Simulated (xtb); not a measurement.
xtb input (GFN2-xTB):

```bash
xtb mol.xyz --gfn 2 --sp --chrg -1 --uhf 0
```
mol.xyz:
```
11

O      0.10099332     1.41619481    -0.12530546
C      0.01300559     0.17658011     0.33465754
H      0.00807600     0.08873082     1.47459969
C     -1.30474202    -0.54356908    -0.09708198
C      1.21402198    -0.72345292    -0.10005249
H     -1.34154249    -0.59203777    -1.19230692
H      1.24099077    -0.77647585    -1.19535263
H     -2.15658108     0.05414601     0.23939424
H      2.14294415    -0.25291535     0.23432359
H     -1.40344546    -1.56235804     0.30983993
H      1.16789825    -1.74599699     0.30680741
```

Output:

```
-----------------------------------------------------------
     |                   =====================                   |
     |                           x T B                           |
     |                   =====================                   |
     |                         S. Grimme                         |
     |          Mulliken Center for Theoretical Chemistry        |
     |                    University of Bonn                     |
      -----------------------------------------------------------

   xtb is free software: you can redistribute it and/or modify it under
   the terms of the GNU Lesser General Public License as published by
   the Free Software Foundation, either version 3 of the License, or
   (at your option) any later version.

   xtb is distributed in the hope that it will be useful,
   but WITHOUT ANY WARRANTY; without even the implied warranty of
   MERCHANTABILITY or FITNESS FOR A PARTICULAR PURPOSE.  See the
   GNU Lesser General Public License for more details.

   Cite this work as:
   * C. Bannwarth, E. Caldeweyher, S. Ehlert, A. Hansen, P. Pracht,
     J. Seibert, S. Spicher, S. Grimme, WIREs Comput. Mol. Sci., 2020, 11,
     e01493. DOI: 10.1002/wcms.1493

   for GFN2-xTB:
   * C. Bannwarth, S. Ehlert and S. Grimme., J. Chem. Theory Comput., 2019,
     15, 1652-1671. DOI: 10.1021/acs.jctc.8b01176
   for GFN1-xTB:
   * S. Grimme, C. Bannwarth, P. Shushkov, J. Chem. Theory Comput., 2017,
     13, 1989-2009. DOI: 10.1021/acs.jctc.7b00118
   for GFN0-xTB:
   * P. Pracht, E. Caldeweyher, S. Ehlert, S. Grimme, ChemRxiv, 2019, preprint.
     DOI: 10.26434/chemrxiv.8326202.v1
   for GFN-FF:
   * S. Spicher and S. Grimme, Angew. Chem. Int. Ed., 2020, 59, 15665-15673.
     DOI: 10.1002/anie.202004239

   for ALPB and GBSA implicit solvation:
   * S. Ehlert, M. Stahn, S. Spicher, S. Grimme, J. Chem. Theory Comput.,
     2021, 17, 4250-4261. DOI: 10.1021/acs.jctc.1c00471

   for ddCOSMO and CPCM-X implicit solvation:
   * M. Stahn, S. Ehlert, S. Grimme, J. Phys. Chem. A,
     2023, XX, XXXX-XXXX. DOI: 10.1021/acs.jpca.3c04382

   for DFT-D4:
   * E. Caldeweyher, C. Bannwarth and S. Grimme, J. Chem. Phys., 2017,
     147, 034112. DOI: 10.1063/1.4993215
   * E. Caldeweyher, S. Ehlert, A. Hansen, H. Neugebauer, S. Spicher,
     C. Bannwarth and S. Grimme, J. Chem. Phys., 2019, 150, 154122.
     DOI: 10.1063/1.5090222
   * E. Caldeweyher, J.-M. Mewes, S. Ehlert and S. Grimme, Phys. Chem. Chem. Phys.
     2020, 22, 8499-8512. DOI: 10.1039/D0CP00502A

   for sTDA-xTB:
   * S. Grimme and C. Bannwarth, J. Chem. Phys., 2016, 145, 054103.
     DOI: 10.1063/1.4959605

   in the mass-spec context:
   * V. Asgeirsson, C. Bauer and S. Grimme, Chem. Sci., 2017, 8, 4879.
[...]
         :: total energy             -14.206929306725 Eh    ::
         :: gradient norm              0.027065519638 Eh/a0 ::
         :: HOMO-LUMO gap             10.130076484430 eV    ::
         ::.................................................::
         :: SCC energy               -14.350060345742 Eh    ::
         :: -> isotropic ES            0.199250327520 Eh    ::
         :: -> anisotropic ES          0.012939242509 Eh    ::
         :: -> anisotropic XC          0.000589525589 Eh    ::
         :: -> dispersion             -0.005832498000 Eh    ::
         :: repulsion energy           0.143131039017 Eh    ::
         :: add. restraining           0.000000000000 Eh    ::
         :: total charge              -1.000000000000 e     ::
         :::::::::::::::::::::::::::::::::::::::::::::::::::::

           -------------------------------------------------
          |                Property Printout                |
           -------------------------------------------------

    * Orbital Energies and Occupations

         #    Occupation            Energy/Eh            Energy/eV
      -------------------------------------------------------------
         1        2.0000           -0.4122188             -11.2170
         2        2.0000           -0.3985775             -10.8458
         3        2.0000           -0.3785246             -10.3002
         4        2.0000           -0.3370169              -9.1707
         5        2.0000           -0.3101478              -8.4396
         6        2.0000           -0.2981477              -8.1130
         7        2.0000           -0.2939433              -7.9986
         8        2.0000           -0.2823599              -7.6834
         9        2.0000           -0.2471029              -6.7240
        10        2.0000           -0.2409333              -6.5561
        11        2.0000           -0.2082036              -5.6655
        12        2.0000           -0.0872264              -2.3736
        13        2.0000           -0.0859370              -2.3385 (HOMO)
        14                          0.2863364               7.7916 (LUMO)
        15                          0.3043253               8.2811
        16                          0.3165177               8.6129
        17                          0.3240890               8.8189
        18                          0.3567946               9.7089
        19                          0.3586120               9.7583
        20                          0.3895117              10.5992
        21                          0.4202908              11.4367
        22                          0.4272527              11.6261
        23                          0.5864647              15.9585
      -------------------------------------------------------------
                  HL-Gap            0.3722735 Eh           10.1301 eV
             Fermi-level            0.1001997 Eh            2.7266 eV

     #   Z          covCN         q      C6AA      α(0)
     1   8 O        0.855    -0.781    31.011     7.466
     2   6 C        3.710     0.190    17.711     6.014
     3   1 H        0.914    -0.122     6.395     3.956
     4   6 C        3.745    -0.090    22.294     6.735
     5   6 C        3.745    -0.090    22.294     6.735
     6   1 H        0.924    -0.008     3.197     2.796
     7   1 H        0.924    -0.008     3.197     2.796
     8   1 H        0.924    -0.005     3.152     2.776
     9   1 H        0.924    -0.005     3.152     2.776
    10   1 H        0.923    -0.040     3.862     3.073
    11   1 H        0.923    -0.040     3.862     3.073

 Mol. C6AA /au·bohr⁶  :       1070.570667
 Mol. C8AA /au·bohr⁸  :      21119.028014
 Mol. α(0) /au        :         48.198799

Wiberg/Mayer (AO) data.
largest (>0.10) Wiberg bond orders for each atom

 ---------------------------------------------------------------------------
     #   Z sym  total        # sym  WBO       # sym  WBO       # sym  WBO
 ---------------------------------------------------------------------------
     1   8 O    1.395 --     2 C    1.195
     2   6 C    3.975 --     1 O    1.195     5 C    0.935     4 C    0.935
                             3 H    0.911
     3   1 H    0.985 --     2 C    0.911
     4   6 C    3.978 --     8 H    0.991     6 H    0.990    10 H    0.987
                             2 C    0.935
     5   6 C    3.978 --     9 H    0.991     7 H    0.990    11 H    0.987
                             2 C    0.935
     6   1 H    1.000 --     4 C    0.990
     7   1 H    1.000 --     5 C    0.990
     8   1 H    1.000 --     4 C    0.991
     9   1 H    1.000 --     5 C    0.991
    10   1 H    0.998 --     4 C    0.987
    11   1 H    0.998 --     5 C    0.987
 ---------------------------------------------------------------------------

Topologies differ in total number of bonds
Writing topology from bond orders to xtbtopo.mol

molecular dipole:
                 x           y           z       tot (Debye)
 q only:       -0.111      -1.557      -0.017
   full:       -0.145      -2.027       0.070       5.169
molecular quadrupole (traceless):
                xx          xy          yy          xz          yz          zz
 q only:        2.043      -0.522      -5.242       0.059       0.810       3.199
  q+dip:        2.897      -0.711      -7.033       0.085       1.165       4.137
   full:        2.902      -0.693      -6.766       0.079       1.092       3.864

           -------------------------------------------------
          | TOTAL ENERGY              -14.206929306725 Eh   |
          | GRADIENT NORM               0.027065519638 Eh/α |
          | HOMO-LUMO GAP              10.130076484430 eV   |
           -------------------------------------------------

------------------------------------------------------------------------
------------------------------------------------------------------------
 total:
 SCF:
Note: The following floating-point exceptions are signalling: IEEE_UNDERFLOW_FLAG IEEE_DENORMAL
normal termination of xtb
```
